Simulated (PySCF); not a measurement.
# C3HP: a look at the electrons, part 3 of 4

Aim: take C3HP and compute its lowest excited states, treat its π system by CASSCF and NEVPT2, see where an electron leaves and enters and pull one bond apart with RHF, UHF and CASSCF.

PySCF 2.14.0; Gaussian basis, gas phase. Earlier steps stand in the parts before.

## 6. Removing and adding an electron (PBE0/def2-svp)

File input.py:

```python
import numpy as np
from pyscf import gto, scf, dft
from pyscf.scf import atom_ks, atom_hf
from scipy.linalg import block_diag

def solve(mol, dm0=None, hcore=None):
    mf = (dft.UKS if mol.spin else dft.RKS)(mol, xc='pbe0')
    mf.grids.level = 3
    mf = mf.density_fit(auxbasis='def2-universal-jkfit')
    mf.conv_tol, mf.max_cycle = 1e-8, 80
    if hcore is not None:
        mf.get_hcore = lambda *args: hcore
    mf.kernel(dm0)
    if not mf.converged:
        mf = mf.newton().run(mf.mo_coeff, mf.mo_occ, max_cycle=30)
    assert mf.converged, 'SCF not converged'
    return mf

mol = gto.M(atom='''
C      2.44943     0.00069     0.00000
C      1.23747    -0.00093     0.00000
C     -0.10228    -0.00107     0.00000
P     -1.66704     0.00041     0.00000
H      3.49794     0.00179     0.00000
''', basis='def2-svp', charge=0, spin=0, verbose=4)
mf = solve(mol)
out = dict(e0=mf.e_tot, dm0=mf.make_rdm1(), c=mf.mo_coeff, occ=mf.mo_occ, eps=mf.mo_energy)
for name, dq, spin in [('cation', 1, 1), ('anion', -1, 1)]:
    ion = mol.copy().set(charge=mol.charge + dq, spin=spin).build()
    mi = solve(ion)
    if spin and dq > 0 and mol.nao < 130:
        c, _, stable, _ = mi.stability(return_status=True)
        if not stable:
            mi = solve(ion, mi.make_rdm1(c, mi.mo_occ))
    print(name, 'vertical energy change / eV', (mi.e_tot - mf.e_tot) * 27.211386)
    out.update({'e_' + name: mi.e_tot, 'dm_' + name: mi.make_rdm1(), 's2_' + name: mi.spin_square()[0], 'eps_' + name: mi.mo_energy, 'occ_' + name: mi.mo_occ})
# spherically averaged free atoms, for the promolecule
atm = atom_ks.get_atm_nrks(mol, xc='pbe0')
pro = block_diag(*[(atm[a[0]][2] * atm[a[0]][3]) @ atm[a[0]][2].T for a in mol._atom])
np.savez('result.npz', pro=pro, **out)
```

The run is started by

```
> OMP_NUM_THREADS=1 python input.py
```

The log of the run:

```text
[ENV] PYSCF_TMPDIR <dir>
[ENV] PYSCF_MAX_MEMORY 1375
[INPUT] verbose = 4
[INPUT] num. atoms = 5
[INPUT] num. electrons = 34
[INPUT] charge = 0
[INPUT] spin (= nelec alpha-beta = 2S) = 0
[INPUT] symmetry False subgroup None
[INPUT] Mole.unit = angstrom
[INPUT] Symbol           X                Y                Z      unit          X                Y                Z       unit  Magmom
[INPUT]  1 C      2.449430000000   0.000690000000   0.000000000000 AA    4.628751861293   0.001303911026   0.000000000000 Bohr   0.0
[INPUT]  2 C      1.237470000000  -0.000930000000   0.000000000000 AA    2.338479387366  -0.001757445296   0.000000000000 Bohr   0.0
[INPUT]  3 C     -0.102280000000  -0.001070000000   0.000000000000 AA   -0.193281188021  -0.002022006953   0.000000000000 Bohr   0.0
[INPUT]  4 P     -1.667040000000   0.000410000000   0.000000000000 AA   -3.150249038695   0.000774787711   0.000000000000 Bohr   0.0
[INPUT]  5 H      3.497940000000   0.001790000000   0.000000000000 AA    6.610148600161   0.003382609763   0.000000000000 Bohr   0.0

nuclear repulsion = 102.658638471623
number of shells = 29
number of NR pGTOs = 115
number of NR cGTOs = 65
basis = def2-svp
ecp = {}

******** <class 'pyscf.df.df_jk.DFRKS'> ********
method = DFRKS
initial guess = minao
damping factor = 0
level_shift factor = 0
DIIS = <class 'pyscf.scf.diis.CDIIS'>
diis_start_cycle = 1
diis_space = 8
diis_damp = 0
SCF conv_tol = 1e-08
SCF conv_tol_grad = None
SCF max_cycles = 80
direct_scf = False
XC library pyscf.dft.libxc version 7.0.0
    S. Lehtola, C. Steigemann, M. J.T. Oliveira, and M. A.L. Marques.,  SoftwareX 7, 1–5 (2018)
XC functionals = pbe0
    C. Adamo and V. Barone.,  J. Chem. Phys. 110, 6158 (1999)
    M. Ernzerhof and G. E. Scuseria.,  J. Chem. Phys. 110, 5029 (1999)
radial grids:
    Treutler-Ahlrichs [JCP 102, 346 (1995); DOI:10.1063/1.469408] (M4) radial grids

becke partition: Becke, JCP 88, 2547 (1988); DOI:10.1063/1.454033
pruning grids: <function nwchem_prune at 0x7f44b1985f80>
grids dens level: 3
symmetrized grids: False
atomic radii adjust function: <function treutler_atomic_radii_adjust at 0x7f44b1986480>
small_rho_cutoff = 0
Set gradient conv threshold to 0.0001
Initial guess from minao.
tot grids = 71344
******** <class 'pyscf.df.df.DF'> ********
auxbasis = def2-universal-jkfit
init E= -456.193901775436
[... the frontier-level lines of each cycle are left out ...]
cycle= 1 E= -455.663382363004  delta_E= 0.531  |g|= 0.291  |ddm|= 2.98
cycle= 2 E= -455.569850061005  delta_E= 0.0935  |g|= 0.579  |ddm|= 0.932
cycle= 3 E= -455.680952998506  delta_E= -0.111  |g|= 0.148  |ddm|= 0.736
cycle= 4 E= -455.688263636089  delta_E= -0.00731  |g|= 0.0229  |ddm|= 0.164
cycle= 5 E= -455.688287497948  delta_E= -2.39e-05  |g|= 0.0203  |ddm|= 0.0327
cycle= 6 E= -455.688387451662  delta_E= -0.0001  |g|= 0.0055  |ddm|= 0.0207
cycle= 7 E= -455.688398478845  delta_E= -1.1e-05  |g|= 0.000772  |ddm|= 0.00609
cycle= 8 E= -455.688398657405  delta_E= -1.79e-07  |g|= 6.29e-05  |ddm|= 0.000891
cycle= 9 E= -455.688398658745  delta_E= -1.34e-09  |g|= 4.21e-06  |ddm|= 0.000135
Extra cycle  E= -455.688398658736  delta_E= 9.21e-12  |g|= 8.24e-06  |ddm|= 1.31e-05
converged SCF energy = -455.688398658736

******** <class 'pyscf.df.df_jk.DFUKS'> ********
method = DFUKS
initial guess = minao
damping factor = 0
level_shift factor = 0
DIIS = <class 'pyscf.scf.diis.CDIIS'>
diis_start_cycle = 1
diis_space = 8
diis_damp = 0
SCF conv_tol = 1e-08
SCF conv_tol_grad = None
SCF max_cycles = 80
direct_scf = False
number electrons alpha = 17  beta = 16
XC library pyscf.dft.libxc version 7.0.0
    S. Lehtola, C. Steigemann, M. J.T. Oliveira, and M. A.L. Marques.,  SoftwareX 7, 1–5 (2018)
XC functionals = pbe0
    C. Adamo and V. Barone.,  J. Chem. Phys. 110, 6158 (1999)
    M. Ernzerhof and G. E. Scuseria.,  J. Chem. Phys. 110, 5029 (1999)
radial grids:
    Treutler-Ahlrichs [JCP 102, 346 (1995); DOI:10.1063/1.469408] (M4) radial grids

becke partition: Becke, JCP 88, 2547 (1988); DOI:10.1063/1.454033
pruning grids: <function nwchem_prune at 0x7f44b1985f80>
grids dens level: 3
symmetrized grids: False
atomic radii adjust function: <function treutler_atomic_radii_adjust at 0x7f44b1986480>
small_rho_cutoff = 0
Set gradient conv threshold to 0.0001
tot grids = 71344
******** <class 'pyscf.df.df.DF'> ********
auxbasis = def2-universal-jkfit
init E= -456.193901775436



cycle= 1 E= -455.320140116085  delta_E= 0.874  |g|= 0.152  |ddm|=  2.1
cycle= 2 E= -455.306658768276  delta_E= 0.0135  |g|= 0.196  |ddm|= 0.563
cycle= 3 E= -455.33075322273  delta_E= -0.0241  |g|= 0.0887  |ddm|= 0.33
cycle= 4 E= -455.336872516427  delta_E= -0.00612  |g|= 0.0221  |ddm|= 0.111
cycle= 5 E= -455.33711554274  delta_E= -0.000243  |g|= 0.0116  |ddm|= 0.0276
cycle= 6 E= -455.33720130638  delta_E= -8.58e-05  |g|= 0.00678  |ddm|= 0.0156
cycle= 7 E= -455.337234347375  delta_E= -3.3e-05  |g|= 0.00256  |ddm|= 0.00763
cycle= 8 E= -455.33724856405  delta_E= -1.42e-05  |g|= 0.000877  |ddm|= 0.00808
cycle= 9 E= -455.337250264077  delta_E= -1.7e-06  |g|= 0.000354  |ddm|= 0.00272
...
cycle= 5 E= -455.690335578582  delta_E= -6.85e-05  |g|= 0.00433  |ddm|= 0.0223
cycle= 6 E= -455.690342910385  delta_E= -7.33e-06  |g|= 0.00395  |ddm|= 0.00986
cycle= 7 E= -455.690355661525  delta_E= -1.28e-05  |g|= 0.00125  |ddm|= 0.00682
cycle= 8 E= -455.690358477281  delta_E= -2.82e-06  |g|= 0.000613  |ddm|= 0.00383
cycle= 9 E= -455.69035895636  delta_E= -4.79e-07  |g|= 0.00028  |ddm|= 0.00113
cycle= 10 E= -455.690359328101  delta_E= -3.72e-07  |g|= 0.000137  |ddm|= 0.00147
cycle= 11 E= -455.690359476465  delta_E= -1.48e-07  |g|= 7.12e-05  |ddm|= 0.00109
cycle= 12 E= -455.690359516426  delta_E= -4e-08  |g|= 6.01e-05  |ddm|= 0.00053
cycle= 13 E= -455.690359536852  delta_E= -2.04e-08  |g|= 2.15e-05  |ddm|= 0.000484
cycle= 14 E= -455.690359539815  delta_E= -2.96e-09  |g|= 6.18e-06  |ddm|= 0.0002
Extra cycle  E= -455.690359539867  delta_E= -5.24e-11  |g|= 8.83e-06  |ddm|= 2.34e-05
converged SCF energy = -455.690359539867  <S^2> = 0.75855975  2S+1 = 2.0085415
anion vertical energy change / eV -0.053358293371941826
Spherically averaged atomic KS for {'H', 'P', 'C'}

******** <class 'pyscf.scf.atom_ks.AtomSphAverageRKS'> ********
method = AtomSphAverageRKS
initial guess = vsap
damping factor = 0
level_shift factor = 0
diis_start_cycle = 1
diis_space = 12
SCF conv_tol = 1e-09
SCF conv_tol_grad = None
SCF max_cycles = 50
direct_scf = True
direct_scf_tol = 1e-13
XC library pyscf.dft.libxc version 7.0.0
    S. Lehtola, C. Steigemann, M. J.T. Oliveira, and M. A.L. Marques.,  SoftwareX 7, 1–5 (2018)
XC functionals = pbe0
    C. Adamo and V. Barone.,  J. Chem. Phys. 110, 6158 (1999)
    M. Ernzerhof and G. E. Scuseria.,  J. Chem. Phys. 110, 5029 (1999)
radial grids:
    Treutler-Ahlrichs [JCP 102, 346 (1995); DOI:10.1063/1.469408] (M4) radial grids

becke partition: Becke, JCP 88, 2547 (1988); DOI:10.1063/1.454033
pruning grids: <function nwchem_prune at 0x7f44b1985f80>
grids dens level: 3
symmetrized grids: False
atomic radii adjust function: <function treutler_atomic_radii_adjust at 0x7f44b1986480>
User specified grid scheme (100, 434)
small_rho_cutoff = 0
Set gradient conv threshold to 3.16228e-05
tot grids = 24752
init E= 65.0470646012293
cycle= 1 E= 65.0314319405932  delta_E= -0.0156  |g|=    0  |ddm|= 0.565
cycle= 2 E= 65.0277841858355  delta_E= -0.00365  |g|=    0  |ddm|= 0.228
cycle= 3 E= 65.0266119443634  delta_E= -0.00117  |g|=    0  |ddm|= 0.119
cycle= 4 E= 65.0264092539391  delta_E= -0.000203  |g|=    0  |ddm|= 0.0556
cycle= 5 E= 65.0263446562363  delta_E= -6.46e-05  |g|=    0  |ddm|= 0.0278
cycle= 6 E= 65.0263335258882  delta_E= -1.11e-05  |g|=    0  |ddm|= 0.013
cycle= 7 E= 65.0263299934933  delta_E= -3.53e-06  |g|=    0  |ddm|= 0.00652
cycle= 8 E= 65.0263293823989  delta_E= -6.11e-07  |g|=    0  |ddm|= 0.00305
cycle= 9 E= 65.0263291886561  delta_E= -1.94e-07  |g|=    0  |ddm|= 0.00153
cycle= 10 E= 65.0263291551051  delta_E= -3.36e-08  |g|=    0  |ddm|= 0.000715
cycle= 11 E= 65.0263291444706  delta_E= -1.06e-08  |g|=    0  |ddm|= 0.000358
cycle= 12 E= 65.0263291426285  delta_E= -1.84e-09  |g|=    0  |ddm|= 0.000168
cycle= 13 E= 65.0263291419194  delta_E= -7.09e-10  |g|=    0  |ddm|= 4.96e-05
Extra cycle  E= 65.0263291419082  delta_E= -1.12e-11  |g|=    0  |ddm|= 1.31e-05
Atomic HF for atom  C  converged. SCF energy = 65.0263291419082

******** <class 'pyscf.scf.atom_ks.AtomSphAverageRKS'> ********
method = AtomSphAverageRKS
initial guess = vsap
damping factor = 0
level_shift factor = 0
diis_start_cycle = 1
diis_space = 12
SCF conv_tol = 1e-09
SCF conv_tol_grad = None
SCF max_cycles = 50
direct_scf = True
direct_scf_tol = 1e-13
XC library pyscf.dft.libxc version 7.0.0
    S. Lehtola, C. Steigemann, M. J.T. Oliveira, and M. A.L. Marques.,  SoftwareX 7, 1–5 (2018)
XC functionals = pbe0
    C. Adamo and V. Barone.,  J. Chem. Phys. 110, 6158 (1999)
    M. Ernzerhof and G. E. Scuseria.,  J. Chem. Phys. 110, 5029 (1999)
radial grids:
    Treutler-Ahlrichs [JCP 102, 346 (1995); DOI:10.1063/1.469408] (M4) radial grids

becke partition: Becke, JCP 88, 2547 (1988); DOI:10.1063/1.454033
pruning grids: <function nwchem_prune at 0x7f44b1985f80>
grids dens level: 3
symmetrized grids: False
atomic radii adjust function: <function treutler_atomic_radii_adjust at 0x7f44b1986480>
User specified grid scheme (100, 434)
small_rho_cutoff = 0
Set gradient conv threshold to 3.16228e-05
tot grids = 24272
init E= -238.223713520198
cycle= 1 E= -238.225855672967  delta_E= -0.00214  |g|=    0  |ddm|= 0.15
cycle= 2 E= -238.225943027591  delta_E= -8.74e-05  |g|=    0  |ddm|= 0.0446
cycle= 3 E= -238.225955848319  delta_E= -1.28e-05  |g|=    0  |ddm|= 0.0191
cycle= 4 E= -238.225957921078  delta_E= -2.07e-06  |g|=    0  |ddm|= 0.00764
cycle= 5 E= -238.225958257378  delta_E= -3.36e-07  |g|=    0  |ddm|= 0.00309
cycle= 6 E= -238.225958311945  delta_E= -5.46e-08  |g|=    0  |ddm|= 0.00124
cycle= 7 E= -238.2259583208  delta_E= -8.85e-09  |g|=    0  |ddm|= 0.000501
cycle= 8 E= -238.225958322417  delta_E= -1.62e-09  |g|=    0  |ddm|= 0.00011
cycle= 9 E= -238.225958322429  delta_E= -1.14e-11  |g|=    0  |ddm|= 6.63e-05
Extra cycle  E= -238.225958322501  delta_E= -7.2e-11  |g|=    0  |ddm|= 4.51e-05
Atomic HF for atom  P  converged. SCF energy = -238.225958322501

******** <class 'pyscf.scf.atom_ks.AtomSphAverageRKS'> ********
method = AtomSphAverageRKS
initial guess = vsap
damping factor = 0
level_shift factor = 0
diis_start_cycle = 1
diis_space = 12
SCF conv_tol = 1e-09
SCF conv_tol_grad = None
SCF max_cycles = 50
direct_scf = True
direct_scf_tol = 1e-13
XC library pyscf.dft.libxc version 7.0.0
    S. Lehtola, C. Steigemann, M. J.T. Oliveira, and M. A.L. Marques.,  SoftwareX 7, 1–5 (2018)
XC functionals = pbe0
    C. Adamo and V. Barone.,  J. Chem. Phys. 110, 6158 (1999)
    M. Ernzerhof and G. E. Scuseria.,  J. Chem. Phys. 110, 5029 (1999)
radial grids:
    Treutler-Ahlrichs [JCP 102, 346 (1995); DOI:10.1063/1.469408] (M4) radial grids

becke partition: Becke, JCP 88, 2547 (1988); DOI:10.1063/1.454033
pruning grids: <function nwchem_prune at 0x7f44b1985f80>
grids dens level: 3
symmetrized grids: False
atomic radii adjust function: <function treutler_atomic_radii_adjust at 0x7f44b1986480>
User specified grid scheme (100, 434)
small_rho_cutoff = 0
Set gradient conv threshold to 3.16228e-05
tot grids = 26240
init E= 102.231915645424
cycle= 1 E= 102.224525636865  delta_E= -0.00739  |g|=    0  |ddm|= 0.207
cycle= 2 E= 102.224511201707  delta_E= -1.44e-05  |g|=    0  |ddm|= 0.00912
cycle= 3 E= 102.224511146285  delta_E= -5.54e-08  |g|=    0  |ddm|= 0.000565
cycle= 4 E= 102.224511146077  delta_E= -2.08e-10  |g|=    0  |ddm|= 3.46e-05
Extra cycle  E= 102.224511146076  delta_E= -7.82e-13  |g|=    0  |ddm|= 2.12e-06
Atomic HF for atom  H  converged. SCF energy = 102.224511146076
```

It took 35 s on 1 thread of Intel Xeon Platinum 8375C at 2.90GHz (Ice Lake), shared host; peak memory 0.37 GiB.

[end of part 3 of 4]
